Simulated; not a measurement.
# NH₃ (singlet): inputs that go wrong at distance N1–H4 = 1.852 Å

4 inputs are run for NH₃ (singlet) as typed; the log has to tell whether the result can be used and what must change.

The runs use an electronic-structure code, Gaussian basis; the settings change from run to run.

15 further runs of the same task are left out: 2 for a known fault of the program, 10 that didn't finish, 3 set aside as unsound or not needed.

## 1. The system

The geometry derives from a PBE0/def2-TZVP stationary point (not a proven minimum). One bond is set to the value named and the two fragments are kept rigid.

4 atoms, charge 0, spin multiplicity 1.

Atoms are counted from 1 here; the program's logs count them from 0.

Bond lengths: N1–H2 1.012 Å, N1–H3 1.012 Å. Angles: H2–N1–H3 107.1°.

Coordinates:

```
N     0.02297    0.04018   -0.08503
H     0.96116    0.05320    0.29538
H    -0.45997    0.84846    0.28715
H    -0.82046   -1.45996    0.59915
```

## 2. Attempt 1

Contents of in.yaml:

```yaml
crystal:
  periodic: [false, false, false]
  atoms:
    - {symbol: N, position_ang: [0.022975, 0.040176, -0.085035]}
    - {symbol: H, position_ang: [0.961161, 0.053201, 0.295377]}
    - {symbol: H, position_ang: [-0.459972, 0.848458, 0.287149]}
    - {symbol: H, position_ang: [-0.820456, -1.459964, 0.599148]}
basis:
  gaussian: {orbitals: def2-mTZVP}
magnetization: {spin_polarized: false, initial_magnetization: 1}
correlation: {method: ccsdt_q_b, electrons: all}
```

Started as:

```bash
> dft run in.yaml --threads 1 --pin off --events-out ev --progress --plain --max-ram 2393MiB
```

The log of the run:

```text
Error: a molecule whose nuclei and cores have a total charge of 10 cannot have a net charge of 0 together with 1 unpaired electrons
```

Wall time 0.03 s (1 thread of Arm Neoverse V2, shared host).

Diagnosis: The run was refused. The number of unpaired electrons doesn't fit the electron count. Cure: make charge and initial_magnetization agree.

## 3. Attempt 2

Contents of in.yaml:

```yaml
crystal:
  periodic: [false, false, false]
  atoms:
    - {symbol: N, position_ang: [0.022975, 0.040176, -0.085035]}
    - {symbol: H, position_ang: [0.961161, 0.053201, 0.295377]}
    - {symbol: H, position_ang: [-0.459972, 0.848458, 0.287149]}
    - {symbol: H, position_ang: [-0.820456, -1.459964, 0.599148]}
basis:
  gaussian: {orbitals: "6-31++G**"}
correlation: {active_space: {ras: {orbitals: [4, 0, 32], electrons: 28, max_holes: 2, max_particles: 2}, fixed_orbitals: true}}
scf: {lower_state_search: light}
output: {forces: true}
```

Launched as before.

The log of the run:

```text
Functional definition: HF
  name "HF"
  cite "Fock, Z. Phys. 61, 126 (1930) doi:10.1007/BF01340294"
  parent pbe
  exchange = exact_x
  correlation = 0
348 factors; integrals over basis functions are off by at most 7.8e-4 eV
mean field evaluation 1: about -1520.9902 eV, gradient 3.6e1 eV
mean field evaluation 2: about -1520.9898 eV, gradient 3.6e1 eV
mean field evaluation 4: about -1524.6217 eV, gradient 2.9e0 eV
mean field evaluation 8: about -1524.6891 eV, gradient 7.5e-4 eV
mean field -1524.68907440 eV, -56.0312900128 hartree, gradient 1.3e-6 eV, S^2 0.000000; 0 other end points of the search recorded, 0 dependent functions left out
reference -1524.68907440 eV, -56.0312900128 hartree; 5, 5 occupied and 32, 32 virtual orbitals, 348 factors
Error: 28 electrons in 36 orbitals form no window around the highest filled level of the reference
```

Wall time 0.09 s (1 thread of Arm Neoverse V2, shared host).

What is wrong: The run stopped with an error. The electron count of the restricted space is wrong. To mend it, count the correlated electrons again.

## 4. Attempt 3

Contents of in.yaml:

```yaml
crystal:
  periodic: [false, false, false]
  atoms:
    - {symbol: N, position_ang: [0.022975, 0.040176, -0.085035]}
    - {symbol: H, position_ang: [0.961161, 0.053201, 0.295377]}
    - {symbol: H, position_ang: [-0.459972, 0.848458, 0.287149]}
    - {symbol: H, position_ang: [-0.820456, -1.459964, 0.599148]}
basis:
  gaussian: {orbitals: "6-31++G**"}
magnetization: {spin_polarized: false}
correlation: {method: ccsd(t), electrons: all}
accuracy: high
```

Same command.

The log of the run:

```text
Error: YAML parse error: error: line 11 column 23: unknown variant `ccsd(t)`, expected one of mp2, rpa, ccsd, ccsd_t, bccd, bccd_t, ccsdt, ccsdt_q, ccsdt_q_b, ccsdtq, fci, sc_nevpt2, fic_nevpt4_sd, fic_mrcisd_q, fic_mrcisd_q_relaxed
  --> <input>:11:23
   |
 9 |   gaussian: {orbitals: "6-31++G**"}
10 | magnetization: {spin_polarized: false}
11 | correlation: {method: ccsd(t), electrons: all}
   |                       ^ unknown variant `ccsd(t)`, expected one of mp2, rpa, ccsd, ccsd_t, bccd, bccd_t, ccsdt, ccsdt_q, ccsdt_q_b, ccsdtq, fci, sc_nevpt2, fic_nevpt4_sd, fic_mrcisd_q, fic_mrcisd_q_relaxed
12 | accuracy: high
   |
```

Run time: 0.03 s. Hardware: 1 thread of Arm Neoverse V2, shared host.

Diagnosis: The run was refused. The method's name isn't one that the program knows. Cure: name one from the list in the message.

## 5. Attempt 4

Contents of in.yaml:

```yaml
crystal:
  periodic: [false, false, false]
  atoms:
    - {symbol: N, position_ang: [1.011161, 0.103201, 0.345377]}
    - {symbol: H, position_ang: [0.961161, 0.053201, 0.295377]}
    - {symbol: H, position_ang: [-0.459972, 0.848458, 0.287149]}
    - {symbol: H, position_ang: [-0.820456, -1.459964, 0.599148]}
basis:
  gaussian: {orbitals: 6-31G}
magnetization: {spin_polarized: true, initial_magnetization: 0}
correlation: {method: ccsdt_q, electrons: valence, diis_vectors: 2}
```

Same command.

The log of the run:

```text
Functional definition: HF
  name "HF"
  cite "Fock, Z. Phys. 61, 126 (1930) doi:10.1007/BF01340294"
  parent pbe
  exchange = exact_x
  correlation = 0
329 factors; integrals over basis functions are off by at most 6.3e-8 eV
mean field evaluation 1: about -727.5112 eV, gradient 5.7e1 eV
mean field evaluation 2: about -727.5218 eV, gradient 5.7e1 eV
mean field evaluation 4: about -750.1226 eV, gradient 7.8e0 eV
mean field evaluation 8: about -751.3265 eV, gradient 1.1e0 eV
mean field evaluation 16: about -751.4516 eV, gradient 3.5e-2 eV
mean field evaluation 32: about -751.5575 eV, gradient 1.0e0 eV
mean field evaluation 64: about -757.1622 eV, gradient 1.5e-1 eV
mean field evaluation 96: about -751.4515 eV, gradient 5.1e-6 eV
mean field evaluation 128: about -754.8997 eV, gradient 6.7e0 eV
mean field evaluation 160: about -748.3367 eV, gradient 1.3e1 eV
mean field evaluation 192: about -756.2683 eV, gradient 9.2e-3 eV
mean field evaluation 224: about -756.1791 eV, gradient 5.5e-2 eV
mean field evaluation 256: about -754.5800 eV, gradient 4.1e-2 eV
mean field evaluation 288: about -753.8879 eV, gradient 1.6e-1 eV
mean field evaluation 320: about -757.1650 eV, gradient 6.8e-2 eV
mean field evaluation 352: about -756.1870 eV, gradient 2.5e-1 eV
mean field evaluation 384: about -754.5803 eV, gradient 6.0e-3 eV
mean field evaluation 416: about -752.0579 eV, gradient 1.6e-1 eV
mean field evaluation 448: about -748.2918 eV, gradient 1.3e1 eV
mean field evaluation 480: about -749.7217 eV, gradient 1.8e0 eV
mean field evaluation 512: about -752.8086 eV, gradient 4.4e-2 eV
mean field evaluation 544: about -755.6206 eV, gradient 1.4e-2 eV
mean field evaluation 576: about -754.5186 eV, gradient 1.1e0 eV
mean field evaluation 608: about -754.5951 eV, gradient 5.5e-2 eV
mean field evaluation 640: about -750.5382 eV, gradient 7.5e0 eV
mean field evaluation 672: about -755.1996 eV, gradient 1.3e-4 eV
mean field -757.16811558 eV, -27.8254150206 hartree, gradient 2.6e-6 eV, S^2 1.733645; 20 other end points of the search recorded, 0 dependent functions left out
determinant -757.16811558 eV, -27.8254150206 hartree, with singles and doubles -759.11056530 eV, -27.8967987312 hartree
determinant -756.26829756 eV, -27.7923473183 hartree, with singles and doubles -759.08876746 eV, -27.8959976755 hartree
determinant -756.17853738 eV, -27.7890486923 hartree, with singles and doubles -758.12770778 eV, -27.8606793835 hartree
determinant -755.19964056 eV, -27.7530748978 hartree, with singles and doubles -758.10587511 eV, -27.8598770478 hartree
determinant -755.08541520 eV, -27.7488771932 hartree, with singles and doubles -756.28762762 eV, -27.7930576848 hartree
determinant -754.59507628 eV, -27.7308575705 hartree, with singles and doubles -758.21157201 eV, -27.8637613369 hartree
determinant -754.58033994 eV, -27.7303160199 hartree, with singles and doubles -755.55873571 eV, -27.7662714011 hartree
determinant -753.95284328 eV, -27.7072559429 hartree, with singles and doubles -755.94389628 eV, -27.7804257912 hartree
determinant -753.88920722 eV, -27.7049173608 hartree, with singles and doubles -755.97784998 eV, -27.7816735668 hartree
determinant -751.45146616 eV, -27.6153320294 hartree, with singles and doubles -757.34580605 eV, -27.8319450249 hartree
determinant -757.16811558 eV, -27.8254150206 hartree, with singles and doubles -759.19818491 eV, -27.9000186925 hartree
determinant -756.26829756 eV, -27.7923473183 hartree, with singles and doubles -759.14642612 eV, -27.8981165921 hartree
determinant -755.62057466 eV, -27.7685439407 hartree, with singles and doubles -759.18594758 eV, -27.8995689788 hartree
1 core orbitals not correlated: weight in the atoms' cores, before any rotation towards them, 0.998 or more for the frozen orbitals, at most 0.001 for the correlated occupied ones
reference -757.16811558 eV, -27.8254150206 hartree; 4, 4 occupied and 10, 10 virtual orbitals, 329 factors
second order -1.14606277 eV of doubles, -0.00000000 eV of singles
cycle   1  -1.32170552 eV  change   -1.8e-1 eV  update   5.3e-2
cycle   2  -1.50596277 eV  change   -1.8e-1 eV  update   3.9e-2
cycle   3  -1.64539744 eV  change   -1.4e-1 eV  update   3.1e-2
cycle   4  -1.79254022 eV  change   -1.5e-1 eV  update   2.5e-2
cycle   5  -1.91990160 eV  change   -1.3e-1 eV  update   1.9e-2
cycle   6  -2.00212526 eV  change   -8.2e-2 eV  update   1.3e-2
cycle   7  -2.05580770 eV  change   -5.4e-2 eV  update   1.0e-2
cycle   8  -2.07998296 eV  change   -2.4e-2 eV  update   8.2e-3
cycle   9  -2.10310305 eV  change   -2.3e-2 eV  update   7.1e-3
cycle  10  -2.12670974 eV  change   -2.4e-2 eV  update   5.8e-3
cycle  11  -2.13726487 eV  change   -1.1e-2 eV  update   4.5e-3
cycle  12  -2.14281936 eV  change   -5.6e-3 eV  update   3.7e-3
cycle  13  -2.14418011 eV  change   -1.4e-3 eV  update   2.9e-3
cycle  14  -2.14266133 eV  change    1.5e-3 eV  update   2.4e-3
cycle  15  -2.13915311 eV  change    3.5e-3 eV  update   2.1e-3
cycle  16  -2.13426714 eV  change    4.9e-3 eV  update   1.9e-3
cycle  17  -2.13001337 eV  change    4.3e-3 eV  update   1.7e-3
cycle  18  -2.12547470 eV  change    4.5e-3 eV  update   1.5e-3
cycle  19  -2.11958276 eV  change    5.9e-3 eV  update   1.4e-3
cycle  20  -2.11499853 eV  change    4.6e-3 eV  update   1.2e-3
cycle  21  -2.11105870 eV  change    3.9e-3 eV  update   1.1e-3
cycle  22  -2.10718722 eV  change    3.9e-3 eV  update   9.3e-4
cycle  23  -2.10512192 eV  change    2.1e-3 eV  update   7.7e-4
cycle  24  -2.10439943 eV  change    7.2e-4 eV  update   6.6e-4
cycle  25  -2.10425786 eV  change    1.4e-4 eV  update   5.7e-4
cycle  26  -2.10457678 eV  change   -3.2e-4 eV  update   5.0e-4
cycle  27  -2.10515111 eV  change   -5.7e-4 eV  update   4.6e-4
cycle  28  -2.10601879 eV  change   -8.7e-4 eV  update   4.3e-4
cycle  29  -2.10689901 eV  change   -8.8e-4 eV  update   4.0e-4
cycle  30  -2.10773982 eV  change   -8.4e-4 eV  update   3.7e-4
cycle  31  -2.10889573 eV  change   -1.2e-3 eV  update   3.5e-4
cycle  32  -2.11005485 eV  change   -1.2e-3 eV  update   3.2e-4
cycle  33  -2.11096893 eV  change   -9.1e-4 eV  update   2.9e-4
cycle  34  -2.11192143 eV  change   -9.5e-4 eV  update   2.7e-4
cycle  35  -2.11263529 eV  change   -7.1e-4 eV  update   2.4e-4
cycle  36  -2.11296493 eV  change   -3.3e-4 eV  update   2.1e-4
cycle  37  -2.11311333 eV  change   -1.5e-4 eV  update   2.0e-4
cycle  38  -2.11312694 eV  change   -1.4e-5 eV  update   1.8e-4
cycle  39  -2.11303616 eV  change    9.1e-5 eV  update   1.7e-4
cycle  40  -2.11287563 eV  change    1.6e-4 eV  update   1.6e-4
cycle  41  -2.11266154 eV  change    2.1e-4 eV  update   1.5e-4
cycle  42  -2.11243904 eV  change    2.2e-4 eV  update   1.4e-4
cycle  43  -2.11217093 eV  change    2.7e-4 eV  update   1.3e-4
cycle  44  -2.11188833 eV  change    2.8e-4 eV  update   1.1e-4
cycle  45  -2.11168218 eV  change    2.1e-4 eV  update   1.0e-4
cycle  46  -2.11153823 eV  change    1.4e-4 eV  update   8.8e-5
cycle  47  -2.11145798 eV  change    8.0e-5 eV  update   7.7e-5
cycle  48  -2.11144902 eV  change    9.0e-6 eV  update   6.6e-5
cycle  49  -2.11148426 eV  change   -3.5e-5 eV  update   5.7e-5
cycle  50  -2.11154671 eV  change   -6.2e-5 eV  update   5.1e-5
cycle  51  -2.11161487 eV  change   -6.8e-5 eV  update   4.6e-5
cycle  52  -2.11168418 eV  change   -6.9e-5 eV  update   4.1e-5
cycle  53  -2.11175837 eV  change   -7.4e-5 eV  update   3.8e-5
cycle  54  -2.11182503 eV  change   -6.7e-5 eV  update   3.4e-5
cycle  55  -2.11188316 eV  change   -5.8e-5 eV  update   3.1e-5
cycle  56  -2.11194332 eV  change   -6.0e-5 eV  update   2.9e-5
cycle  57  -2.11199104 eV  change   -4.8e-5 eV  update   2.7e-5
cycle  58  -2.11202182 eV  change   -3.1e-5 eV  update   2.6e-5
cycle  59  -2.11204920 eV  change   -2.7e-5 eV  update   2.5e-5
cycle  60  -2.11206914 eV  change   -2.0e-5 eV  update   2.4e-5
cycle  61  -2.11207957 eV  change   -1.0e-5 eV  update   2.3e-5
cycle  62  -2.11208729 eV  change   -7.7e-6 eV  update   2.2e-5
cycle  63  -2.11209436 eV  change   -7.1e-6 eV  update   2.2e-5
cycle  64  -2.11209813 eV  change   -3.8e-6 eV  update   2.2e-5
cycle  65  -2.11210087 eV  change   -2.7e-6 eV  update   2.1e-5
cycle  66  -2.11210384 eV  change   -3.0e-6 eV  update   2.1e-5
cycle  67  -2.11210531 eV  change   -1.5e-6 eV  update   2.0e-5
cycle  68  -2.11210516 eV  change    1.5e-7 eV  update   1.9e-5
cycle  69  -2.11210287 eV  change    2.3e-6 eV  update   1.8e-5
cycle  70  -2.11209797 eV  change    4.9e-6 eV  update   1.8e-5
cycle  71  -2.11208987 eV  change    8.1e-6 eV  update   1.6e-5
cycle  72  -2.11207579 eV  change    1.4e-5 eV  update   1.5e-5
cycle  73  -2.11205861 eV  change    1.7e-5 eV  update   1.4e-5
cycle  74  -2.11204094 eV  change    1.8e-5 eV  update   1.3e-5
cycle  75  -2.11201955 eV  change    2.1e-5 eV  update   1.2e-5
cycle  76  -2.11199701 eV  change    2.3e-5 eV  update   1.1e-5
cycle  77  -2.11197910 eV  change    1.8e-5 eV  update   1.0e-5
cycle  78  -2.11196263 eV  change    1.6e-5 eV  update   9.2e-6
cycle  79  -2.11194635 eV  change    1.6e-5 eV  update   8.6e-6
cycle  80  -2.11193632 eV  change    1.0e-5 eV  update   7.9e-6
cycle  81  -2.11192850 eV  change    7.8e-6 eV  update   7.5e-6
cycle  82  -2.11191935 eV  change    9.2e-6 eV  update   7.3e-6
cycle  83  -2.11191398 eV  change    5.4e-6 eV  update   7.0e-6
cycle  84  -2.11191158 eV  change    2.4e-6 eV  update   6.7e-6
cycle  85  -2.11190869 eV  change    2.9e-6 eV  update   6.6e-6
cycle  86  -2.11190607 eV  change    2.6e-6 eV  update   6.4e-6
cycle  87  -2.11190520 eV  change    8.7e-7 eV  update   6.3e-6
cycle  88  -2.11190572 eV  change   -5.2e-7 eV  update   6.1e-6
cycle  89  -2.11190809 eV  change   -2.4e-6 eV  update   6.0e-6
cycle  90  -2.11191044 eV  change   -2.4e-6 eV  update   6.0e-6
cycle  91  -2.11191268 eV  change   -2.2e-6 eV  update   5.8e-6
cycle  92  -2.11191824 eV  change   -5.6e-6 eV  update   5.7e-6
cycle  93  -2.11192362 eV  change   -5.4e-6 eV  update   5.6e-6
cycle  94  -2.11192622 eV  change   -2.6e-6 eV  update   5.3e-6
cycle  95  -2.11193339 eV  change   -7.2e-6 eV  update   5.2e-6
cycle  96  -2.11194072 eV  change   -7.3e-6 eV  update   5.2e-6
cycle  97  -2.11194338 eV  change   -2.7e-6 eV  update   4.6e-6
cycle  98  -2.11194717 eV  change   -3.8e-6 eV  update   4.3e-6
cycle  99  -2.11195170 eV  change   -4.5e-6 eV  update   4.2e-6
cycle 100  -2.11195326 eV  change   -1.6e-6 eV  update   3.8e-6
cycle 101  -2.11195438 eV  change   -1.1e-6 eV  update   3.6e-6
cycle 102  -2.11195611 eV  change   -1.7e-6 eV  update   3.5e-6
cycle 103  -2.11195674 eV  change   -6.3e-7 eV  update   3.2e-6
cycle 104  -2.11195714 eV  change   -4.0e-7 eV  update   2.9e-6
cycle 105  -2.11195764 eV  change   -5.0e-7 eV  update   2.9e-6
cycle 106  -2.11195802 eV  change   -3.8e-7 eV  update   2.7e-6
cycle 107  -2.11195835 eV  change   -3.3e-7 eV  update   2.5e-6
cycle 108  -2.11195869 eV  change   -3.4e-7 eV  update   2.5e-6
cycle 109  -2.11195911 eV  change   -4.2e-7 eV  update   2.4e-6
cycle 110  -2.11195947 eV  change   -3.6e-7 eV  update   2.4e-6
cycle 111  -2.11195966 eV  change   -2.0e-7 eV  update   2.3e-6
cycle 112  -2.11195986 eV  change   -2.0e-7 eV  update   2.2e-6
cycle 113  -2.11196031 eV  change   -4.4e-7 eV  update   2.2e-6
cycle 114  -2.11196061 eV  change   -3.0e-7 eV  update   2.2e-6
cycle 115  -2.11196059 eV  change    1.2e-8 eV  update   2.1e-6
cycle 116  -2.11196048 eV  change    1.1e-7 eV  update   2.1e-6
cycle 117  -2.11195991 eV  change    5.7e-7 eV  update   2.1e-6
cycle 118  -2.11195951 eV  change    3.9e-7 eV  update   2.0e-6
cycle 119  -2.11195894 eV  change    5.8e-7 eV  update   1.9e-6
cycle 120  -2.11195708 eV  change    1.9e-6 eV  update   1.9e-6
cycle 121  -2.11195540 eV  change    1.7e-6 eV  update   1.9e-6
cycle 122  -2.11195456 eV  change    8.4e-7 eV  update   1.6e-6
cycle 123  -2.11195303 eV  change    1.5e-6 eV  update   1.5e-6
cycle 124  -2.11195108 eV  change    2.0e-6 eV  update   1.5e-6
cycle 125  -2.11194998 eV  change    1.1e-6 eV  update   1.3e-6
cycle 126  -2.11194894 eV  change    1.0e-6 eV  update   1.2e-6
cycle   1  -2.11194734 eV  update   1.1e-6
cycle   2  -2.11194699 eV  change    3.5e-7 eV  update   1.1e-6
cycle   3  -2.11194535 eV  change    1.6e-6 eV  update   1.1e-6
cycle   4  -2.11194339 eV  change    2.0e-6 eV  update   8.1e-7
cycle   5  -2.11194253 eV  change    8.6e-7 eV  update   5.9e-7
cycle   6  -2.11194236 eV  change    1.7e-7 eV  update   5.5e-7
cycle   7  -2.11194237 eV  change   -9.7e-9 eV  update   5.1e-7
cycle   8  -2.11194253 eV  change   -1.6e-7 eV  update   4.7e-7
cycle   9  -2.11194289 eV  change   -3.6e-7 eV  update   4.5e-7
cycle  10  -2.11194347 eV  change   -5.8e-7 eV  update   4.4e-7
cycle  11  -2.11194404 eV  change   -5.7e-7 eV  update   4.4e-7
cycle  12  -2.11194468 eV  change   -6.3e-7 eV  update   4.2e-7
cycle  13  -2.11194515 eV  change   -4.8e-7 eV  update   4.0e-7
cycle  14  -2.11194579 eV  change   -6.3e-7 eV  update   3.8e-7
cycle  15  -2.11194645 eV  change   -6.6e-7 eV  update   3.8e-7
perturbative correction -0.00853430 eV, -0.0003136298 hartree
Total energy: -759.28859633 eV, -27.9033412509 hartree
```

Wall time 3.1 s (1 thread of Arm Neoverse V2, shared host).

What is wrong: The run converged, which proves nothing about the input. One atom lies on top of another. The shortest distance is 0.09 Å, against 1.01 Å in the geometry of step 1. Its energy belongs to another geometry. To mend it, restore its position.

## 6. How the runs ended

```
attempt                          level                ended                                                            cause    time
      1  CCSDT(Q)/B on ROHF/def2-mTZVP              refused  the number of unpaired electrons doesn't fit the electron count  0.03 s
      2                 CISD/6-31++G**  stopped by an error              the electron count of the restricted space is wrong  0.09 s
      3            'ccsd(t)'/6-31++G**              refused               the method's name isn't one that the program knows  0.03 s
      4          CCSDT(Q) on UHF/6-31G            converged                                  one atom lies on top of another   3.1 s
```

2 refused, 1 stopped by an error, 1 converged. The input that converges on a wrong geometry or spin is the dangerous one: no error points at it, so geometry and ⟨S²⟩ have to be checked.
